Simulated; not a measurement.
**AlH3 (singlet): correlated methods under varied settings at distance Al1–H3 = 3.548 Å**

Aim: run AlH3 (singlet) at one geometry under a spread of methods and options, and see what each costs and gives.

Program: an electronic-structure code, Gaussian basis. Level of theory: the settings change from run to run. These are calculated values, not measurements.

21 further runs of the same task are left out: 9 for a known fault of the program, 9 that didn't finish, 3 set aside as unsound or not needed.

**1. The geometry**

The geometry derives from a PBE0/def2-TZVP stationary point (not a proven minimum). One bond is set to the value named and the two fragments are kept rigid.

4 atoms, charge 0, spin multiplicity 1.

Atoms are counted from 1 here; the program's logs count them from 0.

Bond lengths: Al1–H2 1.586 Å, Al1–H4 1.586 Å. Angles: H2–Al1–H4 120.0°.

**2. CASCI(2,3)/def2-SVP**

in.yaml

```yaml
crystal:
  periodic: [false, false, false]
  atoms:
    - {symbol: Al, position_ang: [0.033497, -0.056767, 0.000116]}
    - {symbol: H, position_ang: [1.619273, -0.041715, 0.000033]}
    - {symbol: H, position_ang: [-1.769586, 2.998910, -0.006126]}
    - {symbol: H, position_ang: [-0.746356, -1.437612, 0.002989]}
basis:
  gaussian: {orbitals: def2-SVP}
correlation: {active_space: {window: {electrons: 2, orbitals: 3}, fixed_orbitals: true, states: [{multiplicity: 1, weights: [0.5, 0.5, 0.5]}, {multiplicity: 3, weights: [1]}], root: 1}}
```

The run is started by

```console
$ dft run in.yaml --threads 1 --pin off --events-out ev --progress --plain --max-ram 2393MiB
```

Output:

```text
Functional definition: HF
  name "HF"
  cite "Fock, Z. Phys. 61, 126 (1930) doi:10.1007/BF01340294"
  parent pbe
  exchange = exact_x
  correlation = 0
515 factors; integrals over basis functions are off by at most 1.4e-7 eV
mean field evaluation 1: about -6620.7705 eV, gradient 1.3e1 eV
mean field evaluation 2: about -6620.7709 eV, gradient 1.3e1 eV
mean field evaluation 4: about -6622.5654 eV, gradient 1.2e0 eV
mean field evaluation 8: about -6622.5782 eV, gradient 5.5e-4 eV
mean field evaluation 16: about -6622.4773 eV, gradient 3.5e0 eV
mean field -6622.57822430 eV, -243.3752607984 hartree, gradient 2.5e-6 eV, S^2 0.000000; 1 other end points of the search recorded, 0 dependent functions left out
reference -6622.57822430 eV, -243.3752607984 hartree; 8, 8 occupied and 25, 25 virtual orbitals, 515 factors
state -6624.12675538 eV, -243.4321682660 hartree
state -6621.77277553 eV, -243.3456611020 hartree
state -6619.60264263 eV, -243.2659101889 hartree
state -6623.71917599 eV, -243.4171899995 hartree
Total energy: -6621.77277553 eV, -243.3456611020 hartree
```

Wall time 0.12 s (1 thread of Arm Neoverse V2, shared host).

From the report: 5 determinants; active occupations (of the averaged states) 1.20, 0.60, 0.20.

**3. CASSCF(2,4)/cc-pVDZ**

in.yaml

```yaml
crystal:
  periodic: [false, false, false]
  atoms:
    - {symbol: Al, position_ang: [0.033497, -0.056767, 0.000116]}
    - {symbol: H, position_ang: [1.619273, -0.041715, 0.000033]}
    - {symbol: H, position_ang: [-1.769586, 2.998910, -0.006126]}
    - {symbol: H, position_ang: [-0.746356, -1.437612, 0.002989]}
basis:
  gaussian: {orbitals: cc-pVDZ}
correlation: {active_space: {window: {electrons: 2, orbitals: 4}}}
accuracy: high
```

The command is unchanged.

Output:

```text
Functional definition: HF
  name "HF"
  cite "Fock, Z. Phys. 61, 126 (1930) doi:10.1007/BF01340294"
  parent pbe
  exchange = exact_x
  correlation = 0
646 factors; integrals over basis functions are off by at most 3.4e-9 eV
mean field evaluation 1: about -6622.9591 eV, gradient 1.3e1 eV
mean field evaluation 2: about -6622.9598 eV, gradient 1.3e1 eV
mean field evaluation 4: about -6624.7020 eV, gradient 1.2e0 eV
mean field evaluation 8: about -6624.7155 eV, gradient 2.2e-4 eV
mean field evaluation 16: about -6623.0765 eV, gradient 6.5e0 eV
mean field -6624.71554911 eV, -243.4538060362 hartree, gradient 1.1e-8 eV, S^2 0.000000; 1 other end points of the search recorded, 0 dependent functions left out
reference -6624.71554911 eV, -243.4538060362 hartree; 8, 8 occupied and 25, 25 virtual orbitals, 646 factors
state -6626.86717834 eV, -243.5328769522 hartree
Total energy: -6626.86717834 eV, -243.5328769522 hartree
```

Run time: 1.2 s. Hardware: 1 thread of Arm Neoverse V2, shared host.

From the report: 16 determinants; active occupations 1.47, 0.53, 0.00, 0.00.

**4. FCI/STO-3G**

in.yaml: that of step 3 with these lines changed.

```diff
@@ -8,4 +8,5 @@
 basis:
-  gaussian: {orbitals: cc-pVDZ}
-correlation: {active_space: {window: {electrons: 2, orbitals: 4}}}
+  gaussian: {orbitals: STO-3G}
+correlation: {method: fci, electrons: outside_noble_gas}
 accuracy: high
+output: {forces: true}
```

The command is unchanged.

Output, cut to the lines that bear on the results:

```text
Functional definition: HF
  name "HF"
  cite "Fock, Z. Phys. 61, 126 (1930) doi:10.1007/BF01340294"
  parent pbe
[...]
179 factors; integrals over basis functions are off by at most 8.5e-9 eV
[...]
mean field -6540.88803993 eV, -240.3732018942 hartree, gradient 3.7e-8 eV, S^2 0.000000; 2 other end points of the search recorded, 0 dependent functions left out; unrestricted orbitals would lower it
[...]
determinant -6540.88803993 eV, -240.3732018942 hartree, with singles and doubles -6545.35456181 eV, -240.5373435458 hartree
determinant -6539.23326902 eV, -240.3123901850 hartree, with singles and doubles -6544.22498330 eV, -240.4958323012 hartree
unrestricted determinant -6545.40819801 eV, -240.5393146397 hartree, S^2 0.9974
5 core orbitals not correlated: weight in the atoms' cores, before any rotation towards them, 0.999 or more for the frozen orbitals, at most 0.000 for the correlated occupied ones
reference -6540.88803993 eV, -240.3732018942 hartree; 3, 3 occupied and 4, 4 virtual orbitals, 179 factors
state -6546.48421564 eV, -240.5788575584 hartree
[...]
Total energy: -6546.48421564 eV, -240.5788575584 hartree
Atom 0 at     0.033497    -0.056767     0.000116 Å, force     0.126473    -0.214333     0.000438 eV/Å
Atom 1 at     1.619273    -0.041715     0.000033 Å, force    -1.084155    -0.370353     0.000799 eV/Å
Atom 2 at    -1.769586     2.998910    -0.006126 Å, force     0.109331    -0.185283     0.000378 eV/Å
Atom 3 at    -0.746356    -1.437612     0.002989 Å, force     0.848351     0.769969    -0.001616 eV/Å
Dipole moment:    -0.140893     0.238770    -0.000488 e Å
```

It took 0.12 s on 1 thread of Arm Neoverse V2, shared host.

From the report: 321 determinants, symmetry A1.

**5. BCCD(T) on RHF/cc-pVDZ**

in.yaml: that of step 4 with these lines changed.

```diff
@@ -8,5 +8,5 @@
 basis:
-  gaussian: {orbitals: STO-3G}
-correlation: {method: fci, electrons: outside_noble_gas}
-accuracy: high
-output: {forces: true}
+  gaussian: {orbitals: cc-pVDZ}
+magnetization: {spin_polarized: false}
+correlation: {method: bccd_t, electrons: all}
+scf: {lower_state_search: off}
```

The command is unchanged.

Output, cut to the lines that bear on the results:

```text
Functional definition: HF
  name "HF"
  cite "Fock, Z. Phys. 61, 126 (1930) doi:10.1007/BF01340294"
  parent pbe
[...]
309 factors; integrals over basis functions are off by at most 1.1e-3 eV
[...]
mean field -6624.71558112 eV, -243.4538072126 hartree, gradient 1.8e-6 eV, S^2 0.000000; 0 other end points of the search recorded, 0 dependent functions left out
reference -6624.71558112 eV, -243.4538072126 hartree; 8, 8 occupied and 25, 25 virtual orbitals, 309 factors
second order -2.70740546 eV of doubles, -0.00000000 eV of singles
cycle   1  -3.20954258 eV  change   -7.9e-1 eV  update   1.3e-1
[...]
cycle  14  -4.16624983 eV  change    2.1e-6 eV  update   1.5e-6
perturbative correction -0.18872468 eV, -0.0069355040 hartree
WARN: these amplitudes may be one of several solutions (largest doubles amplitude 0.54, level shift 2.00 eV)
Total energy: -6629.07055562 eV, -243.6138495738 hartree
Checks for a lower state left out: stability, starts, cluster_reference, orbital_swaps, neighbouring_geometries, increment
```

It took 0.51 s on 1 thread of Arm Neoverse V2, shared host.

From the report: correlation -4.3550 eV; largest double amplitude 0.54. The report flags that the cluster equations may have other roots.

**6. CASSCF(6,3)/cc-pVDZ**

in.yaml: that of step 5 with these lines changed.

```diff
@@ -9,4 +9,3 @@
   gaussian: {orbitals: cc-pVDZ}
-magnetization: {spin_polarized: false}
-correlation: {method: bccd_t, electrons: all}
-scf: {lower_state_search: off}
+correlation: {active_space: {window: {electrons: 6, orbitals: 3}}}
+output: {forces: true}
```

Same command.

Output, cut to the lines that bear on the results:

```text
Functional definition: HF
  name "HF"
  cite "Fock, Z. Phys. 61, 126 (1930) doi:10.1007/BF01340294"
  parent pbe
[...]
309 factors; integrals over basis functions are off by at most 1.1e-3 eV
[...]
mean field -6624.71558112 eV, -243.4538072126 hartree, gradient 1.8e-6 eV, S^2 0.000000; 1 other end points of the search recorded, 0 dependent functions left out
reference -6624.71558112 eV, -243.4538072126 hartree; 8, 8 occupied and 25, 25 virtual orbitals, 309 factors
state -6624.71558112 eV, -243.4538072126 hartree
[...]
Total energy: -6624.71558112 eV, -243.4538072126 hartree
Atom 0 at     0.033497    -0.056767     0.000116 Å, force    -0.512893     0.869198    -0.001776 eV/Å
Atom 1 at     1.619273    -0.041715     0.000033 Å, force    -0.220709     0.379998    -0.000776 eV/Å
Atom 2 at    -1.769586     2.998910    -0.006126 Å, force     0.959531    -1.626113     0.003322 eV/Å
Atom 3 at    -0.746356    -1.437612     0.002989 Å, force    -0.225929     0.376917    -0.000770 eV/Å
Dipole moment:     0.492267    -0.834243     0.001704 e Å
```

It took 0.45 s on 1 thread of Arm Neoverse V2, shared host.

From the report: 1 determinant; active occupations 2.00, 2.00, 2.00. With so small a space the active step adds no correlation: the energy is the mean field's.

**7. CCSD/pcseg-2**

in.yaml: that of step 6 with these lines changed.

```diff
@@ -8,4 +8,6 @@
 basis:
-  gaussian: {orbitals: cc-pVDZ}
-correlation: {active_space: {window: {electrons: 6, orbitals: 3}}}
+  gaussian: {orbitals: pcseg-2}
+magnetization: {spin_polarized: false}
+hamiltonian: {xc: {name: B3LYP}}
+correlation: {method: ccsd, electrons: outside_noble_gas}
 output: {forces: true}
```

Launched as before.

Output, cut to the lines that bear on the results:

```text
Functional definition: B3LYP
  name "B3LYP"
  cite "Stephens, Devlin, Chabalowski & Frisch, J. Phys. Chem. 98, 11623 (1994) doi:10.1021/j100096a001"
  cite "Becke, Phys. Rev. A 38, 3098 (1988) doi:10.1103/PhysRevA.38.3098"
  cite "Lee, Yang & Parr, Phys. Rev. B 37, 785 (1988) doi:10.1103/PhysRevB.37.785"
  cite "Vosko, Wilk & Nusair, Can. J. Phys. 58, 1200 (1980) doi:10.1139/p80-159"
[...]
441 factors; integrals over basis functions are off by at most 9.8e-4 eV
[...]
mean field -6642.03901840 eV, -244.0904317904 hartree, gradient 2.8e-6 eV, S^2 0.000000; 1 other end points of the search recorded, 0 dependent functions left out; unrestricted orbitals would lower it
[...]
unrestricted determinant -6626.79465597 eV, -243.5302118041 hartree, S^2 0.9503
5 core orbitals not correlated: weight in the atoms' cores, before any rotation towards them, 1.000 or more for the frozen orbitals, at most 0.000 for the correlated occupied ones
reference -6624.49290246 eV, -243.4456239230 hartree; 3, 3 occupied and 68, 68 virtual orbitals, 441 factors
second order -3.25248957 eV of doubles, -0.26519504 eV of singles
cycle   1  -3.67324490 eV  change   -6.8e-1 eV  update   1.1e-1
[...]
cycle  15  -4.54253352 eV  change    7.7e-7 eV  update   5.3e-7
WARN: these amplitudes may be one of several solutions (largest doubles amplitude 0.51, level shift 2.84 eV)
[...]
Total energy: -6629.03543598 eV, -243.6125589507 hartree
Atom 0 at     0.033497    -0.056767     0.000116 Å, force    -0.245385     0.415852    -0.000849 eV/Å
Atom 1 at     1.619273    -0.041715     0.000033 Å, force    -0.126537     0.049674    -0.000098 eV/Å
Atom 2 at    -1.769586     2.998910    -0.006126 Å, force     0.354227    -0.600307     0.001226 eV/Å
Atom 3 at    -0.746356    -1.437612     0.002989 Å, force     0.017695     0.134781    -0.000279 eV/Å
Dipole moment:     0.074691    -0.126579     0.000259 e Å
```

Run time: 4.5 s. Hardware: 1 thread of Arm Neoverse V2, shared host.

From the report: correlation -4.5425 eV; T1 0.049; largest double amplitude 0.51. The orbitals are Kohn-Sham ones, so correlation energy and T1 don't compare with those on Hartree-Fock orbitals. The report flags that the cluster equations may have other roots.

**8. The runs in one table**

Where basis and cores are those of an earlier FCI/cc-pVDZ run (-6628.9674 eV), and the state is the same kind, the miss against it is given. † marks a result that the program doubts.

```csv
level,correlated,functions,energy (eV),from FCI (meV),time
"CASCI(2,3)/def2-SVP (excited root 1 of an average)",,33,-6621.7728,,0.12 s
"CASSCF(2,4)/cc-pVDZ",,33,-6626.8672,2100.2,1.2 s
FCI/STO-3G,outside noble gas,12,-6546.4842,,0.12 s
BCCD(T) on RHF/cc-pVDZ †,all,33,-6629.0706,,0.51 s
"CASSCF(6,3)/cc-pVDZ",,33,-6624.7156,4251.8,0.45 s
CCSD/pcseg-2 (on B3LYP orbitals) †,outside noble gas,76,-6629.0354,,4.5 s
```

**9. Summary of results**

```
quantity                                                       value
    runs                                                           6
quickest  CASCI(2,3)/def2-SVP (excited root 1 of an average), 0.12 s
 slowest                   CCSD/pcseg-2 (on B3LYP orbitals) †, 4.5 s
```

**Reading.** Total energies in different bases, with other cores or another treatment of relativity can't be set against each other. CCSD/pcseg-2 (on B3LYP orbitals) † took 38 times as long as CASCI(2,3)/def2-SVP (excited root 1 of an average); the jobs differ in more than the method. Hartree-Fock, CASSCF and CASCI lack dynamic correlation by design.
